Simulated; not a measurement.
System: rock-salt BaO. Method: r²SCANh (PAW).

Run with plane-wave cutoff 520 eV, 8×8×8 k mesh, Fermi–Dirac smearing 0.01 eV, scalar-relativistic PAW data made under PBE.

The cell is scaled about its equilibrium volume:

| V (Å³/atom) | P (GPa) | direct gap at Γ (eV) | smallest gap on the k mesh (eV) |
|---|---|---|---|
| 20.128 | 4.47 | 5.834 | 2.918 |
| 20.788 | 1.54 | 5.569 | 3.041 |
| 21.187 | 0.01 | 5.417 | 3.107 |
| 21.717 | -1.80 | 5.226 | 3.187 |
| 22.246 | -3.37 | 5.045 | 3.258 |

The fundamental gap (3.11 eV at the equilibrium volume, on the SCF mesh) lies elsewhere than Γ–Γ.

Measured, for comparison: band gap 4.4 eV (temperature not stated, no zero-point or thermal correction; as tabulated in Abedi et al. (2022), arXiv:2211.14644).

Spin–orbit coupling is not included.
